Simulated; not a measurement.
# HF/def2-SVP run of O3 (ozone)

We compute energy and gradient of O3 (ozone). 

Program for the calculation: unnamed code.

6 further runs of the same task are left out: 1 for a known fault of the program, 2 that didn't finish, 3 set aside as unsound or not needed.

**Experimental background.**

From NIST CCCBDB, for the gas: dipole moment 0.53 D.

The results are compared with them further down.

### 1 The structure to begin with

The species is O3 (3 atoms), meant as a singlet with charge 0. SMILES: `O=[O+][O-]`. The shape is that of a PBE0-D4/def2-TZVP optimisation.

Bond lengths: O1–O2 1.238 Å, O2–O3 1.238 Å. Angles: O1–O2–O3 118.4°.

### 2 Energy and gradient at HF/def2-SVP

job.yaml

```yaml
crystal:
  periodic: [false, false, false]
  atoms:
    - {symbol: O, position_ang: [0.848700, -0.535900, 0.409500]}
    - {symbol: O, position_ang: [-0.228900, -0.317600, -0.159400]}
    - {symbol: O, position_ang: [-0.619800, 0.853500, -0.250100]}
basis:
  gaussian:
    orbitals: def2-SVP
hamiltonian:
  xc: hf
output: {forces: true, orbitals: {seedname: orbitals}}
accuracy: high
```

Launch:

```sh
$ dft run job.yaml --threads 1 --pin off --max-ram 2610MiB --events-out events.jsonl --progress --plain --runs-dir runs
```

Log:

```text
Warning: RAYON_NUM_THREADS=1 ignored (pool sized by the plan → 1); use --threads N
Functional definition: HF
  name "HF"
  exchange = exact_x
  correlation = 0
824 factors; integrals over basis functions are off by at most 3.6e-9 eV
mean field evaluation 1: about -6093.1189 eV, gradient 5.0e1 eV
mean field evaluation 2: about -6093.1235 eV, gradient 5.0e1 eV
mean field evaluation 4: about -6097.1843 eV, gradient 3.2e0 eV
mean field evaluation 8: about -6097.2291 eV, gradient 1.7e-1 eV
mean field -6097.22937813 eV, -224.0690467957 hartree, gradient 1.8e-8 eV, S^2 0.000000; 0 other end points of the search recorded, 0 dependent functions left out
the calculation of the forces begins
reference -6097.22937813 eV, -224.0690467957 hartree; 12, 12 occupied and 30, 30 virtual orbitals, 824 factors
Total energy: -6097.22937813 eV, -224.0690467957 hartree
Atom 0 at     0.848700    -0.535900     0.409500 Å, force    -3.211022     0.663778    -1.693795 eV/Å
Atom 1 at    -0.228900    -0.317600    -0.159400 Å, force     2.034884     2.823182     1.417016 eV/Å
Atom 2 at    -0.619800     0.853500    -0.250100 Å, force     1.176137    -3.486960     0.276779 eV/Å
Dipole moment:    -0.093252    -0.129369    -0.064936 e Å
```

Run time: 0.44 s. Hardware: 1 thread of Arm Neoverse V1, shared host.

### 3 What came out

At HF/def2-SVP:

| quantity | value |
| --- | --- |
| total energy | -224.06905 Eh |
| dipole moment | 0.83 D |
| HOMO energy | -13.38 eV |
| LUMO energy | -0.85 eV |
| HOMO–LUMO gap | 12.53 eV |
| largest force on an atom | 3.758 eV/Å |

**Reading.** Mulliken charges run from -0.13 on O1 to +0.27 on O2; they depend strongly on the basis. The largest force is 3.76 eV/Å: the shape isn't a stationary point for this species at this level. Experiment gives 0.53 D for the dipole moment (NIST CCCBDB), so the computed value is 0.30 D (56 %) too high.
